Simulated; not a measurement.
In DFT-r²SCAN with PAW potentials, TiOs in the CsCl type structure (Pm-3m) relaxes to a = 3.080 Å. Its formation energy from the elements is -0.81 eV/atom, with no fitted shifts.

Electronic character: metallic (no gap).

Measured, for comparison: ΔH_f (eV/atom) -0.71 [room temperature; 298 K; as given in Amanda Wang, Ryan Kingsbury, Matthew McDermott et al., Scientific Reports (2021), doi:10.1038/s41598-021-94550-5] against -0.81. The calculation is for a static lattice.

The first step of the workflow began from a Materials Project structure, measured or hypothetical; the Crystallography Open Database files this formula in space group No. 221, but the cells were not matched. Whether it is the stable phase at ambient conditions was not checked. The r²SCAN relaxation kept the symmetry of its start; its stability against distortions is not shown here. The run is not spin-polarised. The references are the lowest solids computed at this level, not always the standard phases. Scalar-relativistic: spin–orbit coupling is off unless named, which matters more the heavier the elements.

Potentials: the later of the program's two PAW sets.
